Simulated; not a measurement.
**BH2+ (triplet): PBE, r2SCAN, PBE0, B3LYP, wB97M-V, B2PLYP, RPA-PBE over vertical gaps between states, cc-pVQZ**

How well do these functionals follow the top wave-function level for BH2+ (triplet) over vertical gaps between states?

Computed with an electronic-structure code, Gaussian basis. Level: cc-pVQZ, all electrons in the functionals, frozen cores in the correlation of double hybrids and RPA.

To be run: PBE, r2SCAN, PBE0, B3LYP, wB97M-V, B2PLYP, RPA-PBE, at charge 1, triplet; charge 1, singlet; charge 1, quintet.

6 further runs of the same task are left out: 2 for a known fault of the program, 4 set aside as unsound or not needed.

### 1 The geometry

The geometry is a PBE0/def2-TZVP stationary point (not a proven minimum).

3 atoms, charge 1, spin multiplicity 3.

Atoms are counted from 1 here; the program's logs count them from 0.

Bond lengths: B1–H2 1.291 Å, B1–H3 1.291 Å. Angles: H2–B1–H3 66.8°.

As a file:

```
B     0.0000    0.0000   -0.1694
H     0.0000    0.7106    0.9083
H     0.0000   -0.7106    0.9083
```

No dispersion term is added; wB97M-V holds VV10 nonlocal correlation. B3LYP takes the VWN-RPA correlation.

The geometry shown and the zero of energy belong to the point charge 1, triplet. The yardstick, FCI, and other wave-function levels (R restricted, U unrestricted, valence and pair active spaces) come from earlier runs.

### 2 PBE, charge 1, triplet

Input file in.yaml:

```yaml
crystal:
  periodic: [false, false, false]
  atoms:
    - {symbol: B, position_ang: [0.000000, 0.000000, -0.169375]}
    - {symbol: H, position_ang: [0.000000, 0.710556, 0.908347]}
    - {symbol: H, position_ang: [0.000000, -0.710556, 0.908347]}
basis:
  gaussian: {orbitals: cc-pVQZ}
total_charge: 1
magnetization: {spin_polarized: true, initial_magnetization: 2}
hamiltonian: {xc: {name: PBE}}
output: {orbitals: {seedname: orbitals}}
```

Command:

```sh
$ dft run in.yaml --threads 2 --pin off --events-out ev --progress --plain --max-ram 16896MiB --backend cuda --devices 0, --max-vram 18GiB
```

The log of the run:

```text
Functional definition: PBE
  name "PBE"
  cite "Perdew, Burke & Ernzerhof, Phys. Rev. Lett. 77, 3865 (1996) doi:10.1103/PhysRevLett.77.3865"
  parent pbe
  parameter kappa = 0.804
  parameter beta = 0.06672455060314922
  exchange = pbe_x(kappa = kappa, mu = beta*pi^2/3)
  correlation = pbe_c(beta = beta)
292 factors; their error is unknown
mean field evaluation 1: about -691.5020 eV, gradient 1.1e1 eV
mean field evaluation 2: about -692.1427 eV, gradient 4.5e0 eV
mean field evaluation 4: about -692.2626 eV, gradient 2.4e-1 eV
mean field evaluation 8: about -692.2586 eV, gradient 5.9e-4 eV
mean field -692.25857624 eV, -25.4400334470 hartree, gradient 2.8e-5 eV, S^2 2.002145; 0 other end points of the search recorded, 0 dependent functions left out
reference -692.25861335 eV, -25.4400348109 hartree; 4, 2 occupied and 111, 113 virtual orbitals, 292 factors
Total energy: -692.25861335 eV, -25.4400348109 hartree
```

Wall time 1.5 s (1 × H100 (card shared with other runs) with 2 threads of AMD EPYC 7R13, shared host); peak host memory 0.78 GiB.

From the report: ⟨S²⟩ of the determinant 2.002 (pure triplet: 2.00).

### 3 PBE, charge 1, singlet

in.yaml, as its differences from that of step 2:

```diff
@@ -9,3 +9,3 @@
 total_charge: 1
-magnetization: {spin_polarized: true, initial_magnetization: 2}
+magnetization: {spin_polarized: true, initial_magnetization: 0}
 hamiltonian: {xc: {name: PBE}}
```

Same command.

The log of the run:

```text
Functional definition: PBE
  name "PBE"
  cite "Perdew, Burke & Ernzerhof, Phys. Rev. Lett. 77, 3865 (1996) doi:10.1103/PhysRevLett.77.3865"
  parent pbe
  parameter kappa = 0.804
  parameter beta = 0.06672455060314922
  exchange = pbe_x(kappa = kappa, mu = beta*pi^2/3)
  correlation = pbe_c(beta = beta)
292 factors; their error is unknown
mean field evaluation 1: about -688.9823 eV, gradient 1.7e1 eV
mean field evaluation 2: about -685.5095 eV, gradient 2.0e1 eV
mean field evaluation 4: about -691.0757 eV, gradient 3.3e0 eV
mean field evaluation 8: about -691.0757 eV, gradient 3.3e0 eV
mean field evaluation 16: about -691.3321 eV, gradient 1.5e0 eV
mean field evaluation 32: about -688.9823 eV, gradient 1.7e1 eV
mean field evaluation 64: about -690.4070 eV, gradient 9.7e0 eV
mean field evaluation 96: about -691.8651 eV, gradient 4.0e-1 eV
mean field -691.93147402 eV, -25.4280126622 hartree, gradient 1.3e-6 eV, S^2 0.879716; 8 other end points of the search recorded, 0 dependent functions left out
reference -691.93150916 eV, -25.4280139535 hartree; 3, 3 occupied and 112, 112 virtual orbitals, 292 factors
Total energy: -691.93150916 eV, -25.4280139535 hartree
```

It took 9 s on 1 × H100 (card shared with other runs) with 2 threads of AMD EPYC 7R13, shared host; peak host memory 0.81 GiB.

From the report: ⟨S²⟩ of the determinant 0.880 (pure singlet: 0.00). The determinant is far from a pure spin state, so its energy mixes those of several spin states (harmless only where they are near-degenerate, as at dissociation).

From charge 1, triplet: +0.327 eV.

### 4 PBE, charge 1, quintet

in.yaml, as its differences from that of step 3:

```diff
@@ -9,3 +9,3 @@
 total_charge: 1
-magnetization: {spin_polarized: true, initial_magnetization: 0}
+magnetization: {spin_polarized: true, initial_magnetization: 4}
 hamiltonian: {xc: {name: PBE}}
```

Same command.

The log of the run:

```text
Functional definition: PBE
  name "PBE"
  cite "Perdew, Burke & Ernzerhof, Phys. Rev. Lett. 77, 3865 (1996) doi:10.1103/PhysRevLett.77.3865"
  parent pbe
  parameter kappa = 0.804
  parameter beta = 0.06672455060314922
  exchange = pbe_x(kappa = kappa, mu = beta*pi^2/3)
  correlation = pbe_c(beta = beta)
292 factors; their error is unknown
mean field evaluation 1: about -682.9221 eV, gradient 1.1e1 eV
mean field evaluation 2: about -683.4465 eV, gradient 7.3e0 eV
mean field evaluation 4: about -683.8944 eV, gradient 6.6e-2 eV
mean field evaluation 8: about -683.8910 eV, gradient 1.6e-3 eV
mean field -683.89098237 eV, -25.1325300440 hartree, gradient 5.2e-6 eV, S^2 6.000004; 0 other end points of the search recorded, 0 dependent functions left out
reference -683.89102506 eV, -25.1325316131 hartree; 5, 1 occupied and 110, 114 virtual orbitals, 292 factors
Total energy: -683.89102506 eV, -25.1325316131 hartree
```

Wall time 1.8 s (1 × H100 (card shared with other runs) with 2 threads of AMD EPYC 7R13, shared host); peak host memory 0.79 GiB.

From the report: ⟨S²⟩ of the determinant 6.000 (pure quintet: 6.00).

From charge 1, triplet: +8.368 eV.

### 5 r2SCAN, charge 1, triplet

in.yaml, as its differences from that of step 4:

```diff
@@ -9,4 +9,4 @@
 total_charge: 1
-magnetization: {spin_polarized: true, initial_magnetization: 4}
-hamiltonian: {xc: {name: PBE}}
-output: {orbitals: {seedname: orbitals}}
+magnetization: {spin_polarized: true, initial_magnetization: 2}
+hamiltonian: {xc: {name: r2SCAN}}
+output: {forces: true}
```

Launched as before.

The log of the run, cut to the lines that bear on the results:

```text
Functional definition: r2SCAN
  name "r2SCAN"
  cite "Furness, Kaplan, Ning, Perdew & Sun, J. Phys. Chem. Lett. 11, 8208 (2020) doi:10.1021/acs.jpclett.0c02405"
  cite "Furness, Kaplan, Ning, Perdew & Sun, J. Phys. Chem. Lett. 11, 9248 (2020) doi:10.1021/acs.jpclett.0c03077"
  parent r2scan
[...]
292 factors; their error is unknown
[...]
mean field -693.22627514 eV, -25.4755957257 hartree, gradient 6.8e-5 eV, S^2 2.004512; 0 other end points of the search recorded, 0 dependent functions left out
[...]
reference -693.22628795 eV, -25.4755961964 hartree; 4, 2 occupied and 111, 113 virtual orbitals, 292 factors
Total energy: -693.22628795 eV, -25.4755961964 hartree
Atom 0 at     0.000000     0.000000    -0.169375 Å, force    -0.000000    -0.000000    -0.018876 eV/Å
Atom 1 at     0.000000     0.710556     0.908347 Å, force    -0.000000    -0.030500     0.009438 eV/Å
Atom 2 at     0.000000    -0.710556     0.908347 Å, force     0.000000     0.030500     0.009438 eV/Å
Dipole moment:     0.000000    -0.000000     0.172701 e Å
```

It took 1.8 s on 1 × H100 (card shared with other runs) with 2 threads of AMD EPYC 7R13, shared host; peak host memory 0.8 GiB.

From the report: ⟨S²⟩ of the determinant 2.005 (pure triplet: 2.00).

### 6 r2SCAN, charge 1, singlet

in.yaml, as its differences from that of step 5:

```diff
@@ -9,4 +9,3 @@
 total_charge: 1
-magnetization: {spin_polarized: true, initial_magnetization: 2}
+magnetization: {spin_polarized: true, initial_magnetization: 0}
 hamiltonian: {xc: {name: r2SCAN}}
-output: {forces: true}
```

Same command.

The log of the run, cut to the lines that bear on the results:

```text
Functional definition: r2SCAN
  name "r2SCAN"
  cite "Furness, Kaplan, Ning, Perdew & Sun, J. Phys. Chem. Lett. 11, 8208 (2020) doi:10.1021/acs.jpclett.0c02405"
  cite "Furness, Kaplan, Ning, Perdew & Sun, J. Phys. Chem. Lett. 11, 9248 (2020) doi:10.1021/acs.jpclett.0c03077"
  parent r2scan
[...]
292 factors; their error is unknown
[...]
mean field -692.78325725 eV, -25.4593151188 hartree, gradient 5.4e-6 eV, S^2 0.908655; 6 other end points of the search recorded, 0 dependent functions left out
reference -692.78327074 eV, -25.4593156143 hartree; 3, 3 occupied and 112, 112 virtual orbitals, 292 factors
Total energy: -692.78327074 eV, -25.4593156143 hartree
```

It took 5.5 s on 1 × H100 (card shared with other runs) with 2 threads of AMD EPYC 7R13, shared host; peak host memory 0.81 GiB.

From the report: ⟨S²⟩ of the determinant 0.909 (pure singlet: 0.00). The determinant is far from a pure spin state, so its energy mixes those of several spin states (harmless only where they are near-degenerate, as at dissociation).

From charge 1, triplet: +0.443 eV.

### 7 r2SCAN, charge 1, quintet

in.yaml, as its differences from that of step 6:

```diff
@@ -9,3 +9,4 @@
 total_charge: 1
-magnetization: {spin_polarized: true, initial_magnetization: 0}
+magnetization: {spin_polarized: true, initial_magnetization: 4}
 hamiltonian: {xc: {name: r2SCAN}}
+output: {forces: true}
```

The command is unchanged.

The log of the run, cut to the lines that bear on the results:

```text
Functional definition: r2SCAN
  name "r2SCAN"
  cite "Furness, Kaplan, Ning, Perdew & Sun, J. Phys. Chem. Lett. 11, 8208 (2020) doi:10.1021/acs.jpclett.0c02405"
  cite "Furness, Kaplan, Ning, Perdew & Sun, J. Phys. Chem. Lett. 11, 9248 (2020) doi:10.1021/acs.jpclett.0c03077"
  parent r2scan
[...]
292 factors; their error is unknown
[...]
mean field -685.03761229 eV, -25.1746679165 hartree, gradient 8.9e-6 eV, S^2 6.000011; 0 other end points of the search recorded, 0 dependent functions left out
[...]
reference -685.03762687 eV, -25.1746684522 hartree; 5, 1 occupied and 110, 114 virtual orbitals, 292 factors
Total energy: -685.03762687 eV, -25.1746684522 hartree
Atom 0 at     0.000000     0.000000    -0.169375 Å, force    -0.000000    -0.000000    -4.329519 eV/Å
Atom 1 at     0.000000     0.710556     0.908347 Å, force     0.000000     4.312252     2.164760 eV/Å
Atom 2 at     0.000000    -0.710556     0.908347 Å, force    -0.000000    -4.312252     2.164760 eV/Å
Dipole moment:     0.000000    -0.000000     0.515028 e Å
```

It took 1.4 s on 1 × H100 (card shared with other runs) with 2 threads of AMD EPYC 7R13, shared host; peak host memory 0.8 GiB.

From the report: ⟨S²⟩ of the determinant 6.000 (pure quintet: 6.00).

From charge 1, triplet: +8.189 eV.

### 8 PBE0, charge 1, triplet

in.yaml, as its differences from that of step 7:

```diff
@@ -9,4 +9,4 @@
 total_charge: 1
-magnetization: {spin_polarized: true, initial_magnetization: 4}
-hamiltonian: {xc: {name: r2SCAN}}
-output: {forces: true}
+magnetization: {spin_polarized: true, initial_magnetization: 2}
+hamiltonian: {xc: {name: PBE0}}
+output: {forces: true, orbitals: {seedname: orbitals}}
```

Launched as before.

The log of the run, cut to the lines that bear on the results:

```text
Functional definition: PBE0
  name "PBE0"
  cite "Adamo & Barone, J. Chem. Phys. 110, 6158 (1999) doi:10.1063/1.478522"
  cite "Perdew, Burke & Ernzerhof, Phys. Rev. Lett. 77, 3865 (1996) doi:10.1103/PhysRevLett.77.3865"
  parent pbe
[...]
297 factors; their error is unknown
[...]
mean field -692.49995049 eV, -25.4489037872 hartree, gradient 2.0e-5 eV, S^2 2.003275; 0 other end points of the search recorded, 0 dependent functions left out
[...]
reference -692.49997829 eV, -25.4489048088 hartree; 4, 2 occupied and 111, 113 virtual orbitals, 297 factors
Total energy: -692.49997829 eV, -25.4489048088 hartree
Atom 0 at     0.000000     0.000000    -0.169375 Å, force     0.000000     0.000000     0.015068 eV/Å
Atom 1 at     0.000000     0.710556     0.908347 Å, force    -0.000000    -0.012915    -0.007534 eV/Å
Atom 2 at     0.000000    -0.710556     0.908347 Å, force    -0.000000     0.012915    -0.007534 eV/Å
Dipole moment:     0.000000    -0.000000     0.181060 e Å
```

It took 2 s on 1 × H100 (card shared with other runs) with 2 threads of AMD EPYC 7R13, shared host; peak host memory 0.81 GiB.

From the report: ⟨S²⟩ of the determinant 2.003 (pure triplet: 2.00).

### 9 PBE0, charge 1, singlet

in.yaml, as its differences from that of step 8:

```diff
@@ -9,4 +9,4 @@
 total_charge: 1
-magnetization: {spin_polarized: true, initial_magnetization: 2}
+magnetization: {spin_polarized: true, initial_magnetization: 0}
 hamiltonian: {xc: {name: PBE0}}
-output: {forces: true, orbitals: {seedname: orbitals}}
+output: {orbitals: {seedname: orbitals}}
```

Launched as before.

The log of the run:

```text
Functional definition: PBE0
  name "PBE0"
  cite "Adamo & Barone, J. Chem. Phys. 110, 6158 (1999) doi:10.1063/1.478522"
  cite "Perdew, Burke & Ernzerhof, Phys. Rev. Lett. 77, 3865 (1996) doi:10.1103/PhysRevLett.77.3865"
  parent pbe
  parameter a = 0.25
  parameter kappa = 0.804
  parameter beta = 0.06672455060314922
  exchange = (1 - a)*pbe_x(kappa = kappa, mu = beta*pi^2/3) + a*exact_x
  correlation = pbe_c(beta = beta)
297 factors; their error is unknown
mean field evaluation 1: about -690.0806 eV, gradient 1.4e1 eV
mean field evaluation 2: about -690.7643 eV, gradient 8.5e0 eV
mean field evaluation 4: about -691.3125 eV, gradient 1.8e-1 eV
mean field evaluation 8: about -691.3080 eV, gradient 7.9e-4 eV
mean field evaluation 16: about -692.0866 eV, gradient 2.2e-2 eV
mean field evaluation 32: about -691.3128 eV, gradient 1.3e-2 eV
mean field -692.08556416 eV, -25.4336753706 hartree, gradient 9.4e-7 eV, S^2 0.876113; 4 other end points of the search recorded, 0 dependent functions left out
reference -692.08559054 eV, -25.4336763400 hartree; 3, 3 occupied and 112, 112 virtual orbitals, 297 factors
Total energy: -692.08559054 eV, -25.4336763400 hartree
```

Wall time 8.5 s (1 × H100 (card shared with other runs) with 2 threads of AMD EPYC 7R13, shared host); peak host memory 0.8 GiB.

From the report: ⟨S²⟩ of the determinant 0.876 (pure singlet: 0.00). The determinant is far from a pure spin state, so its energy mixes those of several spin states (harmless only where they are near-degenerate, as at dissociation).

From charge 1, triplet: +0.414 eV.

### 10 PBE0, charge 1, quintet

in.yaml, as its differences from that of step 9:

```diff
@@ -9,4 +9,4 @@
 total_charge: 1
-magnetization: {spin_polarized: true, initial_magnetization: 0}
+magnetization: {spin_polarized: true, initial_magnetization: 4}
 hamiltonian: {xc: {name: PBE0}}
-output: {orbitals: {seedname: orbitals}}
+output: {forces: true, orbitals: {seedname: orbitals}}
```

Same command.

The log of the run, cut to the lines that bear on the results:

```text
Functional definition: PBE0
  name "PBE0"
  cite "Adamo & Barone, J. Chem. Phys. 110, 6158 (1999) doi:10.1063/1.478522"
  cite "Perdew, Burke & Ernzerhof, Phys. Rev. Lett. 77, 3865 (1996) doi:10.1103/PhysRevLett.77.3865"
  parent pbe
[...]
297 factors; their error is unknown
[...]
mean field -684.17545226 eV, -25.1429841198 hartree, gradient 1.7e-5 eV, S^2 6.000003; 0 other end points of the search recorded, 0 dependent functions left out
[...]
reference -684.17548431 eV, -25.1429852975 hartree; 5, 1 occupied and 110, 114 virtual orbitals, 297 factors
Total energy: -684.17548431 eV, -25.1429852975 hartree
Atom 0 at     0.000000     0.000000    -0.169375 Å, force    -0.000000     0.000000    -4.331191 eV/Å
Atom 1 at     0.000000     0.710556     0.908347 Å, force     0.000000     4.343131     2.165595 eV/Å
Atom 2 at     0.000000    -0.710556     0.908347 Å, force    -0.000000    -4.343131     2.165595 eV/Å
Dipole moment:     0.000000    -0.000000     0.517634 e Å
```

Wall time 1.6 s (1 × H100 (card shared with other runs) with 2 threads of AMD EPYC 7R13, shared host); peak host memory 0.82 GiB.

From the report: ⟨S²⟩ of the determinant 6.000 (pure quintet: 6.00).

From charge 1, triplet: +8.324 eV.

### 11 B3LYP, charge 1, triplet

in.yaml, as its differences from that of step 10:

```diff
@@ -9,4 +9,3 @@
 total_charge: 1
-magnetization: {spin_polarized: true, initial_magnetization: 4}
-hamiltonian: {xc: {name: PBE0}}
-output: {forces: true, orbitals: {seedname: orbitals}}
+magnetization: {spin_polarized: true, initial_magnetization: 2}
+hamiltonian: {xc: {name: B3LYP}}
```

The command is unchanged.

The log of the run:

```text
Functional definition: B3LYP
  name "B3LYP"
  cite "Stephens, Devlin, Chabalowski & Frisch, J. Phys. Chem. 98, 11623 (1994) doi:10.1021/j100096a001"
  cite "Becke, Phys. Rev. A 38, 3098 (1988) doi:10.1103/PhysRevA.38.3098"
  cite "Lee, Yang & Parr, Phys. Rev. B 37, 785 (1988) doi:10.1103/PhysRevB.37.785"
  cite "Vosko, Wilk & Nusair, Can. J. Phys. 58, 1200 (1980) doi:10.1139/p80-159"
  parameter a0 = 0.2
  parameter ax = 0.72
  parameter ac = 0.81
  exchange = (1 - a0 - ax)*slater_x + ax*b88_x + a0*exact_x
  correlation = (1 - ac)*vwn_rpa_c + ac*lyp_c
292 factors; their error is unknown
mean field evaluation 1: about -693.1895 eV, gradient 9.1e0 eV
mean field evaluation 2: about -693.6742 eV, gradient 2.6e0 eV
mean field evaluation 4: about -693.7098 eV, gradient 1.2e-1 eV
mean field evaluation 8: about -693.7066 eV, gradient 1.0e-2 eV
mean field -693.70663802 eV, -25.4932487359 hartree, gradient 1.9e-5 eV, S^2 2.002953; 0 other end points of the search recorded, 0 dependent functions left out
reference -693.70681315 eV, -25.4932551720 hartree; 4, 2 occupied and 111, 113 virtual orbitals, 292 factors
Total energy: -693.70681315 eV, -25.4932551720 hartree
```

Wall time 1.2 s (1 × H100 (card shared with other runs) with 2 threads of AMD EPYC 7R13, shared host); peak host memory 0.8 GiB.

From the report: ⟨S²⟩ of the determinant 2.003 (pure triplet: 2.00).

### 12 B3LYP, charge 1, singlet

in.yaml, as its differences from that of step 11:

```diff
@@ -9,3 +9,3 @@
 total_charge: 1
-magnetization: {spin_polarized: true, initial_magnetization: 2}
+magnetization: {spin_polarized: true, initial_magnetization: 0}
 hamiltonian: {xc: {name: B3LYP}}
```

The command is unchanged.

The log of the run, cut to the lines that bear on the results:

```text
Functional definition: B3LYP
  name "B3LYP"
  cite "Stephens, Devlin, Chabalowski & Frisch, J. Phys. Chem. 98, 11623 (1994) doi:10.1021/j100096a001"
  cite "Becke, Phys. Rev. A 38, 3098 (1988) doi:10.1103/PhysRevA.38.3098"
  cite "Lee, Yang & Parr, Phys. Rev. B 37, 785 (1988) doi:10.1103/PhysRevB.37.785"
  cite "Vosko, Wilk & Nusair, Can. J. Phys. 58, 1200 (1980) doi:10.1139/p80-159"
[...]
292 factors; their error is unknown
[...]
mean field -693.39757459 eV, -25.4818908644 hartree, gradient 8.3e-6 eV, S^2 0.859095; 6 other end points of the search recorded, 0 dependent functions left out
reference -693.39775334 eV, -25.4818974334 hartree; 3, 3 occupied and 112, 112 virtual orbitals, 292 factors
Total energy: -693.39775334 eV, -25.4818974334 hartree
```

Wall time 7.5 s (1 × H100 (card shared with other runs) with 2 threads of AMD EPYC 7R13, shared host); peak host memory 0.81 GiB.

From the report: ⟨S²⟩ of the determinant 0.859 (pure singlet: 0.00). The determinant is far from a pure spin state, so its energy mixes those of several spin states (harmless only where they are near-degenerate, as at dissociation).

From charge 1, triplet: +0.309 eV.

### 13 B3LYP, charge 1, quintet

in.yaml, as its differences from that of step 12:

```diff
@@ -9,3 +9,3 @@
 total_charge: 1
-magnetization: {spin_polarized: true, initial_magnetization: 0}
+magnetization: {spin_polarized: true, initial_magnetization: 4}
 hamiltonian: {xc: {name: B3LYP}}
```

The command is unchanged.

The log of the run:

```text
Functional definition: B3LYP
  name "B3LYP"
  cite "Stephens, Devlin, Chabalowski & Frisch, J. Phys. Chem. 98, 11623 (1994) doi:10.1021/j100096a001"
  cite "Becke, Phys. Rev. A 38, 3098 (1988) doi:10.1103/PhysRevA.38.3098"
  cite "Lee, Yang & Parr, Phys. Rev. B 37, 785 (1988) doi:10.1103/PhysRevB.37.785"
  cite "Vosko, Wilk & Nusair, Can. J. Phys. 58, 1200 (1980) doi:10.1139/p80-159"
  parameter a0 = 0.2
  parameter ax = 0.72
  parameter ac = 0.81
  exchange = (1 - a0 - ax)*slater_x + ax*b88_x + a0*exact_x
  correlation = (1 - ac)*vwn_rpa_c + ac*lyp_c
292 factors; their error is unknown
mean field evaluation 1: about -684.2940 eV, gradient 8.8e0 eV
mean field evaluation 2: about -684.7592 eV, gradient 3.9e0 eV
mean field evaluation 4: about -684.8703 eV, gradient 3.9e-2 eV
mean field evaluation 8: about -684.8702 eV, gradient 1.2e-3 eV
mean field -684.87017546 eV, -25.1685147264 hartree, gradient 9.2e-6 eV, S^2 6.000002; 0 other end points of the search recorded, 0 dependent functions left out
reference -684.87039279 eV, -25.1685227133 hartree; 5, 1 occupied and 110, 114 virtual orbitals, 292 factors
Total energy: -684.87039279 eV, -25.1685227133 hartree
```

It took 1.7 s on 1 × H100 (card shared with other runs) with 2 threads of AMD EPYC 7R13, shared host; peak host memory 0.82 GiB.

From the report: ⟨S²⟩ of the determinant 6.000 (pure quintet: 6.00).

From charge 1, triplet: +8.836 eV.

[end of part 1 of 2]
